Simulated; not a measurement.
# NO+ (triplet): the correlation ladder at distance N1–O2 = 3.342 Å, 6-31G

How much of the correlation energy of NO+ (triplet) does each wave-function method recover here?

The runs use an electronic-structure code, Gaussian basis; 6-31G, core rule «outside noble gas», up to 2 orbitals frozen.

To be run: UHF; CCSD(T) on ROHF; CCSD(T) on UHF; BCCD(T) on ROHF; CISD as a restricted active space (open shells left free, so some higher excitations enter); CCSDT(Q) on UHF; CISDTQ; CASSCF and MRCISD+Q, 4 electrons in 4 orbitals; CASSCF and NEVPT2, 4 electrons in 4 orbitals; CASSCF and MRCISD+Q, 10 electrons in 8 orbitals; CASSCF and NEVPT2, 10 electrons in 8 orbitals; Full CI.

32 further runs of the same task are left out: 3 for a known fault of the program, 27 that didn't finish, 2 set aside as unsound or not needed. Runs told in other sessions of the task aren't counted.

## (1) The geometry

The geometry derives from a PBE0/def2-TZVP stationary point (not a proven minimum). One bond is set to the value named and the two fragments are kept rigid.

2 atoms, charge 1, spin multiplicity 3.

Atoms are counted from 1 here; the program's logs count them from 0.

No contacts short enough for the rule that draws bonds.

As a file:

```xyz
2
charge 1, multiplicity 3
N     0.0000    0.0000    0.0000
O     0.0000    0.0000    3.3420
```

In the tables R marks a restricted open-shell determinant and U an unrestricted one; 'pair' is the active space of 4 electrons in 4 orbitals; 'valence' is the active space of 10 electrons in 8 orbitals; energies count from the table's Hartree-Fock row.

## (2) UHF

File in.yaml:

```yaml
crystal:
  periodic: [false, false, false]
  atoms:
    - {symbol: N, position_ang: [0.000000, 0.000000, 0.000000]}
    - {symbol: O, position_ang: [0.000000, 0.000000, 3.342000]}
basis:
  gaussian: {orbitals: 6-31G}
total_charge: 1
magnetization: {spin_polarized: true, initial_magnetization: 2}
hamiltonian: {xc: hf}
output: {orbitals: {seedname: orbitals}}
```

Run with:

```console
$ dft run in.yaml --threads 1 --pin off --events-out ev --progress --plain --max-ram 2393MiB
```

Output:

```text
Functional definition: HF
  name "HF"
  cite "Fock, Z. Phys. 61, 126 (1930) doi:10.1007/BF01340294"
  parent pbe
  exchange = exact_x
  correlation = 0
207 factors; integrals over basis functions are off by at most 4.5e-4 eV
mean field evaluation 1: about -3470.3980 eV, gradient 4.3e1 eV
mean field evaluation 2: about -3470.4139 eV, gradient 4.3e1 eV
mean field evaluation 4: about -3465.6923 eV, gradient 5.5e1 eV
mean field evaluation 8: about -3500.5387 eV, gradient 7.9e0 eV
mean field evaluation 16: about -3500.8551 eV, gradient 1.2e-5 eV
mean field evaluation 32: about -3500.8717 eV, gradient 9.2e-3 eV
mean field evaluation 64: about -3500.2495 eV, gradient 2.2e-4 eV
mean field evaluation 96: about -3499.7191 eV, gradient 6.1e-1 eV
mean field evaluation 128: about -3499.6531 eV, gradient 8.7e-1 eV
mean field evaluation 160: about -3500.8605 eV, gradient 1.4e-2 eV
mean field evaluation 192: about -3499.5216 eV, gradient 7.9e-1 eV
mean field evaluation 224: about -3499.1221 eV, gradient 1.8e0 eV
mean field evaluation 256: about -3499.6426 eV, gradient 2.6e-2 eV
mean field evaluation 288: about -3499.7017 eV, gradient 1.5e1 eV
mean field evaluation 320: about -3499.4491 eV, gradient 1.5e0 eV
mean field evaluation 352: about -3499.6498 eV, gradient 2.4e-1 eV
mean field -3500.87176589 eV, -128.6546644202 hartree, gradient 3.0e-6 eV, S^2 3.999372; 11 other end points of the search recorded, 0 dependent functions left out
reference -3500.87176589 eV, -128.6546644202 hartree; 8, 6 occupied and 10, 12 virtual orbitals, 207 factors
Total energy: -3500.87176589 eV, -128.6546644202 hartree
```

It took 0.6 s on 1 thread of AMD EPYC 7B13, shared host.

From the report: ⟨S²⟩ of the determinant 3.999 (pure triplet: 2.00). The determinant of HF (⟨S²⟩ 4.00) is far from a pure spin state, so its energy mixes those of several spin states; that is harmless only where they are near-degenerate.

## (3) CCSD(T) on ROHF

File in.yaml:

```yaml
crystal:
  periodic: [false, false, false]
  atoms:
    - {symbol: N, position_ang: [0.000000, 0.000000, 0.000000]}
    - {symbol: O, position_ang: [0.000000, 0.000000, 3.342000]}
basis:
  gaussian: {orbitals: 6-31G}
total_charge: 1
magnetization: {spin_polarized: false, initial_magnetization: 2}
correlation: {method: ccsd_t, electrons: outside_noble_gas}
```

The command is unchanged.

Output, shortened:

```text
Functional definition: HF
  name "HF"
  cite "Fock, Z. Phys. 61, 126 (1930) doi:10.1007/BF01340294"
  parent pbe
[...]
207 factors; integrals over basis functions are off by at most 4.5e-4 eV
[...]
mean field -3497.50858791 eV, -128.5310699092 hartree, gradient 2.3e-6 eV, S^2 2.000000; 35 other end points of the search recorded, 0 dependent functions left out
[...]
determinant -3497.50858791 eV, -128.5310699092 hartree, with singles and doubles -3500.97112880 eV, -128.6583159401 hartree
determinant -3497.42138366 eV, -128.5278652123 hartree, with singles and doubles -3500.92251479 eV, -128.6565294079 hartree
determinant -3497.41680830 eV, -128.5276970709 hartree, with singles and doubles -3500.86278714 eV, -128.6543344573 hartree
determinant -3497.37785197 eV, -128.5262654520 hartree, with singles and doubles -3500.79255791 eV, -128.6517535806 hartree
[...]
determinant -3497.13163537 eV, -128.5172171590 hartree, with no singles and doubles
determinant -3497.10445723 eV, -128.5162183806 hartree, with singles and doubles -3500.72853752 eV, -128.6494008748 hartree
unrestricted determinant -3500.87176589 eV, -128.6546644202 hartree, S^2 3.9994
2 core orbitals not correlated: weight in the atoms' cores, before any rotation towards them, 1.000 or more for the frozen orbitals, at most 0.000 for the correlated occupied ones
reference -3497.50858791 eV, -128.5310699092 hartree; 6, 4 occupied and 10, 12 virtual orbitals, 207 factors
second order -2.46176380 eV of doubles, -0.03633164 eV of singles
cycle   1  -4.06639281 eV  change   -1.8e-6 eV  update   7.0e-6
[...]
cycle  37  -4.06648195 eV  change   -2.5e-6 eV  update   2.8e-6
perturbative correction -0.08792210 eV, -0.0032310775 hartree
WARN: the results are in doubt because among natural orbitals the method converges to other amplitudes
Total energy: -3501.66299196 eV, -128.6837414421 hartree
In doubt: among natural orbitals the method converges to other amplitudes
```

It took 8.5 s on 1 thread of AMD EPYC 7B13, shared host.

From the report: correlation -4.1544 eV; T1 0.339; largest double amplitude 0.54. The program marks this result as in doubt; its last lines say why.

## (4) CCSD(T) on UHF

in.yaml, as its differences from that of step 3:

```diff
@@ -8,3 +8,3 @@
 total_charge: 1
-magnetization: {spin_polarized: false, initial_magnetization: 2}
+magnetization: {spin_polarized: true, initial_magnetization: 2}
 correlation: {method: ccsd_t, electrons: outside_noble_gas}
```

The command is unchanged.

Output, shortened:

```text
Functional definition: HF
  name "HF"
  cite "Fock, Z. Phys. 61, 126 (1930) doi:10.1007/BF01340294"
  parent pbe
[...]
207 factors; integrals over basis functions are off by at most 4.5e-4 eV
[...]
mean field -3500.87176589 eV, -128.6546644202 hartree, gradient 1.6e-10 eV, S^2 3.999372; 43 other end points of the search recorded, 0 dependent functions left out
determinant -3500.87176589 eV, -128.6546644202 hartree, with singles and doubles -3503.23112077 eV, -128.7413691129 hartree
determinant -3500.85511554 eV, -128.6540525312 hartree, with singles and doubles -3502.58994573 eV, -128.7178063647 hartree
determinant -3500.24948024 eV, -128.6317958447 hartree, with singles and doubles -3502.07849489 eV, -128.6990108933 hartree
determinant -3500.23092471 eV, -128.6311139415 hartree, with singles and doubles -3501.36050680 eV, -128.6726253174 hartree
[...]
determinant -3498.22633445 eV, -128.5574466082 hartree, with no singles and doubles
determinant -3497.78512644 eV, -128.5412325129 hartree, with singles and doubles -3500.44383212 eV, -128.6389381444 hartree
determinant -3497.75606266 eV, -128.5401644386 hartree, with singles and doubles -3500.55051721 eV, -128.6428587490 hartree
determinant -3497.38050664 eV, -128.5263630092 hartree, with no singles and doubles
2 core orbitals not correlated: weight in the atoms' cores, before any rotation towards them, 1.000 or more for the frozen orbitals, at most 0.000 for the correlated occupied ones
reference -3500.87176589 eV, -128.6546644202 hartree; 6, 4 occupied and 10, 12 virtual orbitals, 207 factors
second order -1.46091784 eV of doubles, -0.00000000 eV of singles
cycle   1  -1.77815635 eV  change   -3.2e-1 eV  update   5.3e-2
[...]
cycle  53  -3.37598016 eV  change    5.7e-6 eV  update   3.3e-6
perturbative correction -0.48771425 eV, -0.0179231679 hartree
WARN: these amplitudes may be one of several solutions (largest doubles amplitude 0.80, level shift 0.00 eV)
Total energy: -3504.73546029 eV, -128.7966525707 hartree
```

It took 12 s on 1 thread of AMD EPYC 7B13, shared host.

From the report: ⟨S²⟩ of the determinant 3.999 (pure triplet: 2.00); correlation -3.8637 eV; T1 0.033; largest double amplitude 0.80. The determinant of CCSD(T) (⟨S²⟩ 4.00) is far from a pure spin state, so its energy mixes those of several spin states; high orders of coupled cluster remove much of that, low ones don't. The report flags that the cluster equations may have other roots.

## (5) BCCD(T) on ROHF

in.yaml, as its differences from that of step 4:

```diff
@@ -8,3 +8,3 @@
 total_charge: 1
-magnetization: {spin_polarized: true, initial_magnetization: 2}
-correlation: {method: ccsd_t, electrons: outside_noble_gas}
+magnetization: {spin_polarized: false, initial_magnetization: 2}
+correlation: {method: bccd_t, electrons: outside_noble_gas}
```

Launched as before.

Output:

```text
Functional definition: HF
  name "HF"
  cite "Fock, Z. Phys. 61, 126 (1930) doi:10.1007/BF01340294"
  parent pbe
  exchange = exact_x
  correlation = 0
207 factors; integrals over basis functions are off by at most 4.5e-4 eV
mean field evaluation 1: about -3470.1871 eV, gradient 5.7e1 eV
mean field evaluation 2: about -3470.1975 eV, gradient 5.7e1 eV
mean field evaluation 4: about -3489.2243 eV, gradient 4.1e1 eV
mean field evaluation 8: about -3466.0820 eV, gradient 7.0e1 eV
mean field evaluation 16: about -3497.1054 eV, gradient 4.4e0 eV
mean field evaluation 32: about -3497.5041 eV, gradient 1.1e0 eV
mean field evaluation 64: about -3497.3240 eV, gradient 1.4e-1 eV
mean field evaluation 96: about -3492.8456 eV, gradient 3.7e1 eV
mean field evaluation 128: about -3497.4168 eV, gradient 1.6e-4 eV
mean field evaluation 160: about -3497.3201 eV, gradient 1.0e-6 eV
mean field evaluation 192: about -3497.3953 eV, gradient 2.1e-1 eV
mean field evaluation 224: about -3497.3368 eV, gradient 2.9e-1 eV
mean field evaluation 256: about -3494.6320 eV, gradient 1.1e0 eV
mean field evaluation 288: about -3497.5076 eV, gradient 2.0e-1 eV
mean field evaluation 320: about -3497.1216 eV, gradient 1.3e0 eV
mean field evaluation 352: about -3497.4214 eV, gradient 8.5e-6 eV
mean field evaluation 384: about -3497.3248 eV, gradient 8.1e-1 eV
mean field evaluation 416: about -3497.3267 eV, gradient 7.4e-2 eV
mean field evaluation 448: about -3497.5086 eV, gradient 2.6e-6 eV
mean field evaluation 480: about -3497.1316 eV, gradient 9.6e-2 eV
mean field evaluation 512: about -3497.3701 eV, gradient 5.4e-1 eV
mean field evaluation 544: about -3497.4168 eV, gradient 1.0e-2 eV
mean field evaluation 576: about -3497.1316 eV, gradient 1.5e-3 eV
mean field evaluation 608: about -3497.3724 eV, gradient 2.1e-4 eV
mean field evaluation 640: about -3496.0195 eV, gradient 7.6e0 eV
mean field evaluation 672: about -3494.6649 eV, gradient 3.0e-3 eV
mean field evaluation 704: about -3493.7570 eV, gradient 4.0e-1 eV
mean field evaluation 736: about -3497.4456 eV, gradient 4.1e0 eV
mean field evaluation 768: about -3496.5023 eV, gradient 5.1e0 eV
mean field evaluation 800: about -3497.4052 eV, gradient 9.7e-1 eV
mean field evaluation 832: about -3497.3700 eV, gradient 1.6e-1 eV
mean field evaluation 864: about -3497.3722 eV, gradient 9.8e-2 eV
mean field evaluation 896: about -3496.9417 eV, gradient 3.0e0 eV
mean field evaluation 928: about -3493.9423 eV, gradient 5.5e-3 eV
mean field evaluation 960: about -3493.9391 eV, gradient 5.4e-2 eV
mean field evaluation 992: about -3497.3982 eV, gradient 1.4e0 eV
mean field evaluation 1024: about -3494.7644 eV, gradient 1.6e1 eV
mean field evaluation 1056: about -3497.3694 eV, gradient 4.4e-1 eV
mean field evaluation 1088: about -3493.9869 eV, gradient 7.8e-1 eV
mean field evaluation 1120: about -3493.8822 eV, gradient 8.5e-1 eV
mean field evaluation 1152: about -3493.6973 eV, gradient 3.3e-2 eV
mean field evaluation 1184: about -3493.7481 eV, gradient 5.6e0 eV
mean field evaluation 1216: about -3493.7384 eV, gradient 1.3e-3 eV
mean field evaluation 1248: about -3493.6677 eV, gradient 1.0e0 eV
mean field evaluation 1280: about -3497.4168 eV, gradient 5.2e-4 eV
mean field evaluation 1312: about -3497.4168 eV, gradient 1.7e-4 eV
mean field evaluation 1344: about -3496.8726 eV, gradient 6.9e0 eV
mean field evaluation 1376: about -3497.3724 eV, gradient 4.7e-3 eV
mean field evaluation 1408: about -3497.3560 eV, gradient 8.9e-1 eV
mean field evaluation 1440: about -3497.1308 eV, gradient 2.4e-1 eV
mean field evaluation 1472: about -3493.8381 eV, gradient 2.4e-1 eV
mean field evaluation 1504: about -3493.7013 eV, gradient 1.0e0 eV
mean field evaluation 1536: about -3497.0356 eV, gradient 3.8e0 eV
mean field evaluation 1568: about -3497.3652 eV, gradient 1.9e0 eV
mean field evaluation 1600: about -3497.3724 eV, gradient 5.3e-4 eV
mean field evaluation 1632: about -3497.0044 eV, gradient 2.5e0 eV
mean field evaluation 1664: about -3497.4162 eV, gradient 1.8e-1 eV
mean field evaluation 1696: about -3496.3672 eV, gradient 9.1e0 eV
mean field evaluation 1728: about -3493.5888 eV, gradient 1.1e1 eV
mean field evaluation 1760: about -3493.8334 eV, gradient 2.9e-3 eV
mean field evaluation 1792: about -3496.1174 eV, gradient 9.1e0 eV
mean field evaluation 1824: about -3497.4168 eV, gradient 3.3e-4 eV
mean field evaluation 1856: about -3497.3724 eV, gradient 3.0e-3 eV
mean field evaluation 1888: about -3496.4864 eV, gradient 8.1e0 eV
mean field evaluation 1920: about -3496.9733 eV, gradient 7.5e0 eV
mean field evaluation 1952: about -3496.7804 eV, gradient 4.3e0 eV
mean field evaluation 1984: about -3497.0478 eV, gradient 3.0e0 eV
mean field evaluation 2016: about -3493.9721 eV, gradient 6.1e-2 eV
mean field evaluation 2048: about -3493.8391 eV, gradient 2.9e-1 eV
mean field evaluation 2080: about -3493.6787 eV, gradient 1.8e-1 eV
mean field evaluation 2112: about -3497.1410 eV, gradient 3.2e0 eV
mean field evaluation 2144: about -3495.5112 eV, gradient 1.2e1 eV
mean field evaluation 2176: about -3497.4168 eV, gradient 1.9e-3 eV
mean field evaluation 2208: about -3497.4162 eV, gradient 1.8e-1 eV
mean field evaluation 2240: about -3497.3779 eV, gradient 2.1e-5 eV
mean field evaluation 2272: about -3497.1045 eV, gradient 1.5e-2 eV
mean field evaluation 2304: about -3493.9734 eV, gradient 5.7e-2 eV
mean field evaluation 2336: about -3496.4378 eV, gradient 8.6e0 eV
mean field evaluation 2368: about -3497.3742 eV, gradient 4.3e-1 eV
mean field evaluation 2400: about -3497.2632 eV, gradient 3.9e0 eV
mean field evaluation 2432: about -3497.4164 eV, gradient 1.9e-1 eV
mean field evaluation 2464: about -3497.4026 eV, gradient 8.7e-1 eV
mean field evaluation 2496: about -3497.3724 eV, gradient 8.3e-4 eV
mean field evaluation 2528: about -3497.1003 eV, gradient 4.8e-1 eV
mean field evaluation 2560: about -3493.8279 eV, gradient 1.8e0 eV
mean field evaluation 2592: about -3493.8325 eV, gradient 3.2e-1 eV
mean field evaluation 2624: about -3497.3064 eV, gradient 1.2e0 eV
mean field evaluation 2656: about -3497.1936 eV, gradient 2.0e0 eV
mean field evaluation 2688: about -3497.0729 eV, gradient 3.5e0 eV
mean field evaluation 2720: about -3496.8930 eV, gradient 3.3e0 eV
mean field evaluation 2752: about -3494.3631 eV, gradient 1.6e1 eV
mean field evaluation 2784: about -3494.0491 eV, gradient 5.4e-1 eV
mean field evaluation 2816: about -3493.8261 eV, gradient 2.0e-1 eV
mean field evaluation 2848: about -3497.3779 eV, gradient 2.1e-6 eV
mean field -3497.50858791 eV, -128.5310699092 hartree, gradient 2.3e-6 eV, S^2 2.000000; 35 other end points of the search recorded, 0 dependent functions left out
[... 10 lines left out ...]
determinant -3497.50858791 eV, -128.5310699092 hartree, with singles and doubles -3500.97112880 eV, -128.6583159401 hartree
determinant -3497.42138366 eV, -128.5278652123 hartree, with singles and doubles -3500.92251479 eV, -128.6565294079 hartree
determinant -3497.41680830 eV, -128.5276970709 hartree, with singles and doubles -3500.86278714 eV, -128.6543344573 hartree
determinant -3497.37785197 eV, -128.5262654520 hartree, with singles and doubles -3500.79255791 eV, -128.6517535806 hartree
determinant -3497.37236318 eV, -128.5260637428 hartree, with singles and doubles -3500.83494385 eV, -128.6533112354 hartree
determinant -3497.32670429 eV, -128.5243858097 hartree, with singles and doubles -3500.74200827 eV, -128.6498959159 hartree
determinant -3497.32403875 eV, -128.5242878525 hartree, with singles and doubles -3500.76620678 eV, -128.6507851945 hartree
determinant -3497.32008913 eV, -128.5241427069 hartree, with singles and doubles -3500.78500517 eV, -128.6514760227 hartree
determinant -3497.13163537 eV, -128.5172171590 hartree, with singles and doubles -3500.57341227 eV, -128.6437001271 hartree
determinant -3497.10445723 eV, -128.5162183806 hartree, with singles and doubles -3500.60011849 eV, -128.6446815624 hartree
determinant -3494.66766546 eV, -128.4266679350 hartree, with singles and doubles -3499.94903500 eV, -128.6207546858 hartree
determinant -3494.66494682 eV, -128.4265680265 hartree, with singles and doubles -3499.94622566 eV, -128.6206514444 hartree
determinant -3494.18587986 eV, -128.4089626406 hartree, with singles and doubles -3499.40444897 eV, -128.6007415181 hartree
determinant -3494.16535805 eV, -128.4082084779 hartree, with singles and doubles -3499.17102066 eV, -128.5921631861 hartree
determinant -3494.09872247 eV, -128.4057596656 hartree, with singles and doubles -3499.53918582 eV, -128.6056930061 hartree
determinant -3494.04977747 eV, -128.4039609701 hartree, with singles and doubles -3499.33009719 eV, -128.5980091406 hartree
determinant -3497.50858791 eV, -128.5310699092 hartree, with singles and doubles -3501.57497896 eV, -128.6805070239 hartree
determinant -3497.42138366 eV, -128.5278652123 hartree, with singles and doubles -3501.00245533 eV, -128.6594671688 hartree
determinant -3497.41680830 eV, -128.5276970709 hartree, with singles and doubles -3501.03396733 eV, -128.6606252134 hartree
determinant -3497.37785197 eV, -128.5262654520 hartree, with singles and doubles -3500.94129597 eV, -128.6572196036 hartree
determinant -3497.37236318 eV, -128.5260637428 hartree, with singles and doubles -3500.93649420 eV, -128.6570431418 hartree
determinant -3497.32670429 eV, -128.5243858097 hartree, with no singles and doubles
determinant -3497.32403875 eV, -128.5242878525 hartree, with no singles and doubles
determinant -3497.32008913 eV, -128.5241427069 hartree, with singles and doubles -3500.89075476 eV, -128.6553622486 hartree
determinant -3497.13163537 eV, -128.5172171590 hartree, with no singles and doubles
determinant -3497.10445723 eV, -128.5162183806 hartree, with singles and doubles -3500.72853752 eV, -128.6494008748 hartree
unrestricted determinant -3500.87176589 eV, -128.6546644202 hartree, S^2 3.9994
2 core orbitals not correlated: weight in the atoms' cores, before any rotation towards them, 1.000 or more for the frozen orbitals, at most 0.000 for the correlated occupied ones
[... 1 line left out ...]
second order -2.46176380 eV of doubles, -0.03633164 eV of singles
[... 352 lines left out ...]
the amplitudes didn't converge, or were refused; trying again from first-order amplitudes
[... 370 lines left out ...]
Error: not converged in 300 cycles: update norm 6.857e-3, energy change 1.156e-2 eV, smallest ratio of the change in the update to the step in singles and doubles: 3.4e-3
```

Wall time 13 s (1 thread of AMD EPYC 7B13, shared host).

The run did not converge; it gives no energy for the table.

## (6) CISD as a restricted active space (open shells left free, so some higher excitations enter)

in.yaml, as its differences from that of step 5:

```diff
@@ -9,2 +9,2 @@
 magnetization: {spin_polarized: false, initial_magnetization: 2}
-correlation: {method: bccd_t, electrons: outside_noble_gas}
+correlation: {active_space: {ras: {orbitals: [4, 2, 10], electrons: 10, max_holes: 2, max_particles: 2}, fixed_orbitals: true}}
```

The command is unchanged.

Output, shortened:

```text
Functional definition: HF
  name "HF"
  cite "Fock, Z. Phys. 61, 126 (1930) doi:10.1007/BF01340294"
  parent pbe
[...]
207 factors; integrals over basis functions are off by at most 4.5e-4 eV
[...]
mean field -3497.50858791 eV, -128.5310699092 hartree, gradient 2.3e-6 eV, S^2 2.000000; 29 other end points of the search recorded, 0 dependent functions left out
reference -3497.50858791 eV, -128.5310699092 hartree; 8, 6 occupied and 10, 12 virtual orbitals, 207 factors
state -3501.32912878 eV, -128.6714721966 hartree
Total energy: -3501.32912878 eV, -128.6714721966 hartree
```

Run time: 1.3 s. Hardware: 1 thread of AMD EPYC 7B13, shared host.

From the report: 3,694 determinants.

(Part 1 of 2 ends here.)
